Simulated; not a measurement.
**NH4 (doublet): correlated methods under varied settings at distance N1–H4 along a hydrogen transfer = 1.012 Å**

What do other methods and options give for NH4 (doublet) at this geometry, and how long do they take?

Computed with an electronic-structure code, Gaussian basis. Level: the settings change from run to run.

6 further runs of the same task are left out: 1 for a mislabelled method, 5 that didn't finish.

## Step 1: The system

The geometry derives from fragments relaxed apart (PBE0/def2-TZVP) and kept rigid, so it is no stationary point. A hydrogen atom is moved between rigid fragments.

5 atoms, charge 0, spin multiplicity 2.

Atoms are counted from 1 here; the program's logs count them from 0.

Bond lengths: N1–H2 1.012 Å, N1–H3 1.012 Å, N1–H4 1.012 Å. Angles: H2–N1–H3 107.1°, H2–N1–H4 107.1°, H3–N1–H4 107.1°.

## Step 2: MRCISD+Q(relaxed)(7,4)/6-31G

in.yaml reads:

```yaml
crystal:
  periodic: [false, false, false]
  atoms:
    - {symbol: N, position_ang: [-0.136391, -0.031601, -0.049187]}
    - {symbol: H, position_ang: [-0.433671, 0.936233, -0.049186]}
    - {symbol: H, position_ang: [-0.433670, -0.433900, 0.831073]}
    - {symbol: H, position_ang: [0.876070, -0.031600, -0.049187]}
    - {symbol: H, position_ang: [1.886609, -0.031600, -0.049187]}
basis:
  gaussian: {orbitals: 6-31G}
magnetization: {spin_polarized: false, initial_magnetization: 1}
correlation: {method: fic_mrcisd_q_relaxed, electrons: valence, active_space: {window: {electrons: 7, orbitals: 4}}}
```

Launch:

```
$ dft run in.yaml --threads 1 --pin off --events-out ev --progress --plain --max-ram 2393MiB
```

The log of the run (excerpt; [...] marks lines left out):

```text
Functional definition: HF
  name "HF"
  cite "Fock, Z. Phys. 61, 126 (1930) doi:10.1007/BF01340294"
  parent pbe
[...]
260 factors; integrals over basis functions are off by at most 4.4e-4 eV
[...]
mean field -1540.69011476 eV, -56.6193174000 hartree, gradient 2.2e-6 eV, S^2 0.750000; 1 other end points of the search recorded, 0 dependent functions left out
reference -1540.69011476 eV, -56.6193174000 hartree; 6, 5 occupied and 11, 12 virtual orbitals, 260 factors
state -1540.69011476 eV, -56.6193174000 hartree
contracted CI cycle   1: correlation 0.00000000 eV, 0.0000000000 hartree, residual 1.67e1 eV
contracted CI cycle   2: correlation -3.35961269 eV, -0.1234634892 hartree, residual 3.16e0 eV
contracted CI cycle   3: correlation -3.52076691 eV, -0.1293857974 hartree, residual 1.03e0 eV
contracted CI cycle   4: correlation -3.53895346 eV, -0.1300541409 hartree, residual 3.57e-1 eV
contracted CI cycle   5: correlation -3.54132907 eV, -0.1301414430 hartree, residual 1.22e-1 eV
contracted CI cycle   6: correlation -3.54159272 eV, -0.1301511317 hartree, residual 3.93e-2 eV
contracted CI cycle   7: correlation -3.54163100 eV, -0.1301525385 hartree, residual 1.67e-2 eV
contracted CI cycle   8: correlation -3.54163744 eV, -0.1301527755 hartree, residual 5.84e-3 eV
contracted CI cycle   9: correlation -3.54163815 eV, -0.1301528015 hartree, residual 1.67e-3 eV
contracted CI cycle  10: correlation -3.54163820 eV, -0.1301528033 hartree, residual 4.42e-4 eV
state -1540.69011476 eV, -56.6193174000 hartree; corrected -1544.41472459 eV, -56.7561942867 hartree
WARN: 3 active orbitals are nearly empty or full. The corrections depend on them more than the energy does, and are more stable in an active space without them
Total energy: -1544.41472459 eV, -56.7561942867 hartree
```

Wall time 0.45 s (1 thread of Arm Neoverse V1, shared host).

From the report: 3 determinants; active occupations 2.00, 2.00, 2.00, 1.00. The report marks this result as in doubt.

## Step 3: BCCD(T)/def2-TZVP

in.yaml: that of step 2 with these lines changed.

```diff
@@ -9,4 +9,5 @@
 basis:
-  gaussian: {orbitals: 6-31G}
-magnetization: {spin_polarized: false, initial_magnetization: 1}
-correlation: {method: fic_mrcisd_q_relaxed, electrons: valence, active_space: {window: {electrons: 7, orbitals: 4}}}
+  gaussian: {orbitals: def2-TZVP, point_charges: [{charge: 0.50, position_ang: [5.885, 0.798, -0.666]}]}
+magnetization: {spin_polarized: true, initial_magnetization: 1}
+hamiltonian: {xc: {name: B3LYP}}
+correlation: {method: bccd_t, electrons: outside_noble_gas, diis_vectors: 1}
```

Same command.

The log of the run (excerpt; [...] marks lines left out):

```text
Functional definition: B3LYP
  name "B3LYP"
  cite "Stephens, Devlin, Chabalowski & Frisch, J. Phys. Chem. 98, 11623 (1994) doi:10.1021/j100096a001"
  cite "Becke, Phys. Rev. A 38, 3098 (1988) doi:10.1103/PhysRevA.38.3098"
  cite "Lee, Yang & Parr, Phys. Rev. B 37, 785 (1988) doi:10.1103/PhysRevB.37.785"
  cite "Vosko, Wilk & Nusair, Can. J. Phys. 58, 1200 (1980) doi:10.1139/p80-159"
[...]
395 factors; integrals over basis functions are off by at most 1.3e-3 eV
[...]
mean field -1552.98328534 eV, -57.0710830863 hartree, gradient 5.0e-6 eV, S^2 0.754165; 1 other end points of the search recorded, 0 dependent functions left out
1 core orbitals not correlated: weight in the atoms' cores, before any rotation towards them, 1.000 or more for the frozen orbitals, at most 0.000 for the correlated occupied ones
reference -1542.07882188 eV, -56.6703514457 hartree; 5, 4 occupied and 49, 50 virtual orbitals, 395 factors
second order -6.59590124 eV of doubles, -0.22615389 eV of singles
cycle   1  -6.87540064 eV  change   -5.8e-2 eV  update   4.9e-2
[...]
cycle  22  -7.05630819 eV  change   -3.5e-6 eV  update   9.5e-6
perturbative correction -0.21486948 eV, -0.0078963077 hartree
Total energy: -1549.34999955 eV, -56.9375622964 hartree
```

Run time: 3.4 s. Hardware: 1 thread of Arm Neoverse V1, shared host.

From the report: ⟨S²⟩ of the determinant 0.754 (pure doublet: 0.75); correlation -7.2712 eV; largest double amplitude 0.04.

## Step 4: HF/def2-SVP

in.yaml: that of step 3 with these lines changed.

```diff
@@ -9,5 +9,6 @@
 basis:
-  gaussian: {orbitals: def2-TZVP, point_charges: [{charge: 0.50, position_ang: [5.885, 0.798, -0.666]}]}
+  gaussian: {orbitals: def2-SVP}
 magnetization: {spin_polarized: true, initial_magnetization: 1}
-hamiltonian: {xc: {name: B3LYP}}
-correlation: {method: bccd_t, electrons: outside_noble_gas, diis_vectors: 1}
+hamiltonian: {xc: hf}
+accuracy: high
+output: {orbitals: {seedname: orbitals}}
```

The command is unchanged.

The log of the run:

```text
Functional definition: HF
  name "HF"
  cite "Fock, Z. Phys. 61, 126 (1930) doi:10.1007/BF01340294"
  parent pbe
  exchange = exact_x
  correlation = 0
723 factors; integrals over basis functions are off by at most 3.4e-9 eV
mean field evaluation 1: about -1538.5677 eV, gradient 1.9e1 eV
mean field evaluation 2: about -1538.5677 eV, gradient 1.9e1 eV
mean field evaluation 4: about -1540.3992 eV, gradient 2.2e0 eV
mean field evaluation 8: about -1540.4685 eV, gradient 3.8e-2 eV
mean field -1540.46843821 eV, -56.6111709371 hartree, gradient 3.0e-8 eV, S^2 0.760582; 0 other end points of the search recorded, 0 dependent functions left out
reference -1540.46843821 eV, -56.6111709371 hartree; 6, 5 occupied and 28, 29 virtual orbitals, 723 factors
Total energy: -1540.46843821 eV, -56.6111709371 hartree
```

Run time: 0.21 s. Hardware: 1 thread of Arm Neoverse V1, shared host.

From the report: ⟨S²⟩ of the determinant 0.761 (pure doublet: 0.75).

## Step 5: CCSDT(Q) on UHF/6-31G

in.yaml: that of step 4 with these lines changed.

```diff
@@ -9,6 +9,6 @@
 basis:
-  gaussian: {orbitals: def2-SVP}
+  gaussian: {orbitals: 6-31G}
 magnetization: {spin_polarized: true, initial_magnetization: 1}
-hamiltonian: {xc: hf}
-accuracy: high
-output: {orbitals: {seedname: orbitals}}
+hamiltonian: {pseudopotentials: {relativity: scalar}}
+correlation: {method: ccsdt_q, electrons: outside_noble_gas}
+output: {forces: true}
```

The command is unchanged.

The log of the run (excerpt; [...] marks lines left out):

```text
Functional definition: HF
  name "HF"
  cite "Fock, Z. Phys. 61, 126 (1930) doi:10.1007/BF01340294"
  parent pbe
[...]
393 factors; integrals over basis functions are off by at most 8.2e-8 eV
[...]
mean field -1541.53910480 eV, -56.6505172086 hartree, gradient 1.5e-6 eV, S^2 0.760724; 2 other end points of the search recorded, 0 dependent functions left out
determinant -1541.53910480 eV, -56.6505172086 hartree, with singles and doubles -1545.15128334 eV, -56.7832623216 hartree
determinant -1538.09715808 eV, -56.5240279997 hartree, with singles and doubles -1541.51974136 eV, -56.6498056155 hartree
1 core orbitals not correlated: weight in the atoms' cores, before any rotation towards them, 1.000 or more for the frozen orbitals, at most 0.000 for the correlated occupied ones
reference -1541.53910480 eV, -56.6505172086 hartree; 5, 4 occupied and 11, 12 virtual orbitals, 393 factors
second order -3.22409332 eV of doubles, -0.00000000 eV of singles
cycle   1  -3.44739507 eV  change   -2.2e-1 eV  update   4.4e-2
[...]
cycle  15  -3.66227257 eV  change   -8.6e-8 eV  update   5.0e-7
perturbative correction -0.00840687 eV, -0.0003089468 hartree
[...]
Total energy: -1545.20978424 eV, -56.7854121901 hartree
Relativity: scalar
Atom 0 at    -0.136391    -0.031601    -0.049187 Å, force    -2.344974     0.120594     0.187708 eV/Å
Atom 1 at    -0.433671     0.936233    -0.049186 Å, force    -0.324662     0.648590    -0.301863 eV/Å
Atom 2 at    -0.433670    -0.433900     0.831073 Å, force    -0.324661    -0.544149     0.464427 eV/Å
Atom 3 at     0.876070    -0.031600    -0.049187 Å, force     0.576488    -0.299532    -0.466225 eV/Å
Atom 4 at     1.886609    -0.031600    -0.049187 Å, force     2.417808     0.074497     0.115954 eV/Å
Dipole moment:     0.058289     0.232464     0.361833 e Å
```

Wall time 8.5 s (1 thread of Arm Neoverse V1, shared host).

From the report: ⟨S²⟩ of the determinant 0.761 (pure doublet: 0.75); correlation -3.6707 eV; T1 0.012; largest double amplitude 0.04.

## Step 6: The runs in one table

 † marks a result that the program doubts.

```
                                                       level         correlated  functions  energy (eV)    time
                              MRCISD+Q(relaxed)(7,4)/6-31G †            valence         17   -1544.4147  0.45 s
BCCD(T)/def2-TZVP (beside a point charge, on B3LYP orbitals)  outside noble gas         55   -1549.3500   3.4 s
                                                 HF/def2-SVP                            34   -1540.4684  0.21 s
                      CCSDT(Q) on UHF/6-31G (relativity set)  outside noble gas         17   -1545.2098   8.5 s
```

## Step 7: Results

```
quantity                                          value
    runs                                              4
quickest                            HF/def2-SVP, 0.21 s
 slowest  CCSDT(Q) on UHF/6-31G (relativity set), 8.5 s
```

Total energies in different bases, with other cores or another treatment of relativity can't be set against each other. CCSDT(Q) on UHF/6-31G (relativity set) took 41 times as long as HF/def2-SVP; the jobs differ in more than the method.
